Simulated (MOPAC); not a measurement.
MOPAC input (PM6):

```
PM6 FORCE THERMO(298,298) PRECISE LET CHARGE=-1 GEO-OK AUX(PRECISION=9) THREADS=1
CH2Cl

C     0.02240650 1   -0.11411609 1   -1.16082885 1
Cl   -0.01091353 1    0.04115685 1    0.58497023 1
H     0.95536423 1   -0.13491503 1   -1.60851639 1
H    -0.89280338 1   -0.17811339 1   -1.63995459 1
```

Output:

```
 *******************************************************************************
 **                                                                           **
 **                              MOPAC v23.2.5                                **
 **                                                                           **
 *******************************************************************************
 ** MOPAC's Digital Object Identifier: https://doi.org/10.5281/zenodo.6511958 **
 **                                                                           **
 ** Please cite the open-source release paper for use of this MOPAC version:  **
 ** J. E. Moussa and J. J. P. Stewart (2026)                                  **
 ** MOPAC: An open-source semiempirical molecular orbital program             **
 ** J. Open Source Softw., 11(119), 8025, https://doi.org/10.21105/joss.08025 **
 *******************************************************************************

                              PM6 CALCULATION RESULTS

 *******************************************************************************
 *  PM6        - The PM6 Hamiltonian to be used
 *  GEO-OK     - OVERRIDE INTERATOMIC DISTANCE AND OTHER SAFETY CHECKS
 *
 *
 *
 *                 CHARGE ON SYSTEM = -1
 *
 *
 *
 *  LET        - OVERRIDE SOME SAFETY CHECKS
 *  PRECISE    - TIGHTER CRITERIA TO BE USED
 *  FORCE      - FORCE CALCULATION SPECIFIED
 *  AUX        - OUTPUT AUXILIARY INFORMATION
 *  THERMO     - THERMODYNAMIC QUANTITIES TO BE CALCULATED
 *******************************************************************************
PM6 FORCE THERMO(298,298) PRECISE LET CHARGE=-1 GEO-OK AUX(PRECISION=9) THREADS=1
 CH2Cl

   ATOM   CHEMICAL          X               Y               Z
  NUMBER   SYMBOL      (ANGSTROMS)     (ANGSTROMS)     (ANGSTROMS)

     1       C          0.02240650  *  -0.11411609  *  -1.16082885  *
     2      Cl         -0.01091353  *   0.04115685  *   0.58497023  *
     3       H          0.95536423  *  -0.13491503  *  -1.60851639  *
     4       H         -0.89280338  *  -0.17811339  *  -1.63995459  *

          CARTESIAN COORDINATES

    NO.       ATOM           X           Y           Z

     1         C          0.0224     -0.1141     -1.1608
     2        Cl         -0.0109      0.0412      0.5850
     3         H          0.9554     -0.1349     -1.6085
     4         H         -0.8928     -0.1781     -1.6400

 General Reference for PM6:
 "Optimization of Parameters for Semiempirical Methods V: Modification of NDDO Approximations
 and Application to 70 Elements", J. J. P. Stewart, J. Mol. Mod., 13, 1173-1213 (2007)
 URL: https://link.springer.com/article/10.1007/s00894-007-0233-4

           Empirical Formula: C H2 Cl  =     4 atoms

      MOLECULAR POINT GROUP   :   C2v

      RHF CALCULATION, NO. OF DOUBLY OCCUPIED LEVELS = 7

          HEAT OF FORMATION =      10.842437 KCALS/MOLE

          CARTESIAN COORDINATE DERIVATIVES

   NUMBER  ATOM         X            Y            Z

     1       C     -0.004169    -0.000439     0.012162
     2      Cl      0.001061     0.000284    -0.002546
     3       H      0.001784    -0.002114    -0.004811
     4       H      0.001323     0.002269    -0.004805

 DIPOLE           X         Y         Z       TOTAL
 POINT-CHG.    -3.135     0.000    -0.001     3.135
 HYBRID         0.126     0.000    -0.004     0.126
 SUM           -3.009     0.000    -0.005     3.009

          GRADIENT NORM =   0.01530

          MOLECULAR WEIGHT =   49.48

          ROTATIONAL CONSTANTS IN CM(-1)

          A =    9.78504895   B =    0.50080601   C =    0.47642242

           PRINCIPAL MOMENTS OF INERTIA IN UNITS OF 10**(-40)*GRAM-CM**2

          A =        2.8608   B =       55.8954   C =       58.7562

          ORIENTATION OF MOLECULE IN FORCE CALCULATION

    NO.       ATOM         X         Y         Z

     1          C      -1.2371   -0.0000    0.0000
     2         Cl       0.5159   -0.0000    0.0000
     3          H      -1.7025    0.9245    0.0000
     4          H      -1.7025   -0.9245   -0.0023

    FIRST DERIVATIVES WILL BE USED IN THE CALCULATION OF SECOND DERIVATIVES

    FOR POINT-GROUP C2v  THERE ARE   4 UNIQUE SYMMETRY FUNCTIONS.


(To convert to Hartree/Bohr^2, multiply by (10^(-21) x N x a0^2)/(4.184 x 627.51) =  0.0642)

           FORCE MATRIX IN MILLIDYNES/ANGSTROM

                  C  1      Cl  2       H  3       H  4
 ------------------------------------------------------
     C    1   8.043831
    Cl    2   2.211397   3.415071
     H    3   3.927959   0.680181   4.519590
     H    4   3.928169   0.680202   0.427724   4.519590

          HEAT OF FORMATION =      10.842437 KCALS/MOLE

          ZERO POINT ENERGY      12.691 KCAL/MOL

           NORMAL COORDINATE ANALYSIS (Total motion = 1 Angstrom)

   Root No.       1         2         3         4         5         6

                 1 B1      1 A1      1 B2      2 A1      2 B2      3 A1

                 247.1     718.9     945.2    1296.1    2818.3    2851.8

           1    0.0000    0.4490   -0.0000   -0.0321   -0.0000    0.0311
           2    0.0001   -0.0000   -0.0733   -0.0000   -0.0660    0.0000
           3   -0.0953    0.0000   -0.0001    0.0000   -0.0001   -0.0000
           4   -0.0000   -0.1616    0.0000   -0.0133    0.0000    0.0014
           5   -0.0000    0.0000    0.0152    0.0000   -0.0008   -0.0000
           6    0.0068   -0.0000    0.0000   -0.0000   -0.0000    0.0000
           7   -0.0001    0.1659    0.4233    0.4243   -0.2296   -0.2098
           8   -0.0006   -0.1019    0.1688    0.2186    0.4063    0.4359
           9    0.4489   -0.0002   -0.0000    0.0004   -0.0000    0.0005
          10   -0.0001    0.1659   -0.4233    0.4243    0.2296   -0.2098
          11   -0.0006    0.1019    0.1688   -0.2186    0.4063   -0.4359
          12    0.4489    0.0001    0.0004   -0.0002    0.0010   -0.0006

           MASS-WEIGHTED COORDINATE ANALYSIS (NORMAL COORDINATES)

   Root No.       1         2         3         4         5         6

                 1 B1      1 A1      1 B2      2 A1      2 B2      3 A1

                 247.1     718.9     945.2    1296.1    2818.3    2851.8

           1    0.0001    0.8411   -0.0000   -0.1608   -0.0000    0.1550
           2    0.0006   -0.0000   -0.3624   -0.0000   -0.3262    0.0000
           3   -0.4595    0.0000   -0.0005    0.0001   -0.0004   -0.0001
           4   -0.0000   -0.5199    0.0000   -0.1142    0.0000    0.0119
           5   -0.0001    0.0000    0.1295    0.0000   -0.0064   -0.0000
           6    0.0561   -0.0000    0.0002   -0.0001   -0.0000    0.0001
           7   -0.0001    0.0900    0.6062    0.6162   -0.3289   -0.3029
           8   -0.0008   -0.0553    0.2417    0.3175    0.5819    0.6294
           9    0.6268   -0.0001   -0.0000    0.0006   -0.0000    0.0007
          10   -0.0001    0.0900   -0.6062    0.6162    0.3289   -0.3029
          11   -0.0008    0.0553    0.2417   -0.3175    0.5819   -0.6294
          12    0.6268    0.0001    0.0006   -0.0003    0.0015   -0.0009

          DESCRIPTION OF VIBRATIONS

 VIBRATION          1    1B1         ATOM PAIR     ENERGY CONTRIBUTION    RADIAL
 FREQUENCY           247.10         C 1 -- H 4         +47.0% ( 60.2%)      0.0%
 TRANSITION DIPOLE   2.2683         C 1 -- H 3         +47.0% ( 60.2%)      0.0%
 TRAVEL (Ang.)       0.5676         C 1 -- Cl2          +6.0% ( 21.5%)      0.0%
 REDUCED MASS        0.8471
 EFFECTIVE MASS      2.3819
 FORCE CONSTANT      0.0305

 VIBRATION          2    1A1         ATOM PAIR     ENERGY CONTRIBUTION    RADIAL
 FREQUENCY           718.93         C 1 -- Cl2         +47.2% (110.3%)    100.0%
 TRANSITION DIPOLE   1.2184         C 1 -- H 4         +26.4% ( 82.6%)     14.7%
 TRAVEL (Ang.)       0.1044         C 1 -- H 3         +26.4% ( 82.6%)     14.7%
 REDUCED MASS        8.6005
 EFFECTIVE MASS     18.0035
 FORCE CONSTANT      2.6191

 VIBRATION          3    1B2         ATOM PAIR     ENERGY CONTRIBUTION    RADIAL
 FREQUENCY           945.17         C 1 -- H 3         +45.5% ( 85.6%)      9.7%
 TRANSITION DIPOLE   0.2463         C 1 -- H 4         +45.5% ( 85.6%)      9.7%
 TRAVEL (Ang.)       0.3498         C 1 -- Cl2          +9.0% ( 38.0%)      0.0%
 REDUCED MASS        0.5829
 EFFECTIVE MASS      2.7210
 FORCE CONSTANT      0.3068

 VIBRATION          4    2A1         ATOM PAIR     ENERGY CONTRIBUTION    RADIAL
 FREQUENCY          1296.09         C 1 -- H 4         +49.6% ( 60.8%)      0.6%
 TRANSITION DIPOLE   0.0368         C 1 -- H 3         +49.6% ( 60.8%)      0.6%
 TRAVEL (Ang.)       0.3294         C 1 -- Cl2          +0.9% (  8.1%)    100.0%
 REDUCED MASS        0.4796
 EFFECTIVE MASS      1.3047
 FORCE CONSTANT      0.4746

 VIBRATION          5    2B2         ATOM PAIR     ENERGY CONTRIBUTION    RADIAL
 FREQUENCY          2818.29         C 1 -- H 3         +49.4% ( 72.7%)     98.6%
 TRANSITION DIPOLE   0.5294         C 1 -- H 4         +49.4% ( 72.7%)     98.6%
 TRAVEL (Ang.)       0.2108         C 1 -- Cl2          +1.2% ( 11.3%)      0.0%
 REDUCED MASS        0.5383
 EFFECTIVE MASS      1.6122
 FORCE CONSTANT      2.5193

 VIBRATION          6    3A1         ATOM PAIR     ENERGY CONTRIBUTION    RADIAL
 FREQUENCY          2851.83         C 1 -- H 3         +49.9% ( 68.9%)     97.4%
 TRANSITION DIPOLE   0.0925         C 1 -- H 4         +49.9% ( 68.9%)     97.4%
 TRAVEL (Ang.)       0.2204         C 1 -- Cl2          +0.2% (  4.1%)    100.0%
 REDUCED MASS        0.4868
 EFFECTIVE MASS      1.1379
 FORCE CONSTANT      2.3327

      SYMMETRY NUMBER FOR POINT-GROUP C2v =  2

          SYSTEM IS A GROUND STATE

 CH2Cl

          MOLECULE IS NOT LINEAR

          THERE ARE  6 GENUINE VIBRATIONS IN THIS SYSTEM
          THIS THERMODYNAMICS CALCULATION IS LIMITED TO
          MOLECULES WHICH HAVE NO INTERNAL ROTATIONS

                    CALCULATED THERMODYNAMIC PROPERTIES
                                          *
   TEMP. (K)   PARTITION FUNCTION   H.O.F.    ENTHALPY  HEAT CAPACITY ENTROPY
                                   KCAL/MOL   CAL/MOLE    CAL/K/MOL  CAL/K/MOL

 298.00  VIB.     0.1500D+01                   409.1178     3.1512     2.1785
         ROT.     0.1729D+04                   888.2803     2.9808    17.7959
         INT.     0.2593D+04                  1297.3981     6.1321    19.9743
         TRA.     0.3365D+27                  1480.4672     4.9680    37.6184
         TOT.                       10.842    2777.8653    11.1001    57.5928

   *: NOTE: HEATS OF FORMATION ARE RELATIVE TO THE
            ELEMENTS IN THEIR STANDARD STATE AT 298K
              (=  Standard Enthalpy of Formation).

            Hvib:  Zero-point energy is not included.
                   frequencies of less than zero cm-1 are not included.
            Hrot = (3/2)RT
            Htra = (3/2)RT + pV = (5/2)RT

            Heat capacity is Cp, not Cv

          For more information, see: HTTP://OpenMOPAC.net/Manual/thermochemistry.html

           FORCE CONSTANT IN CARTESIAN COORDINATES (Millidynes/A)

    ATOM   CHEMICAL       X               Y               Z
   NUMBER   SYMBOL  FORCE CONSTANT  FORCE CONSTANT  FORCE CONSTANT

      1       C        4.277126        6.810812        0.092162
      2      Cl        3.400112        0.320114        0.003684
      3       H        1.529557        3.643040        0.013936
      4       H        1.529557        3.643039        0.013938

 **********************
 *                    *
 * JOB ENDED NORMALLY *
 *                    *
 **********************

 == MOPAC DONE ==
```

The dipole moment of an ion depends on the origin.
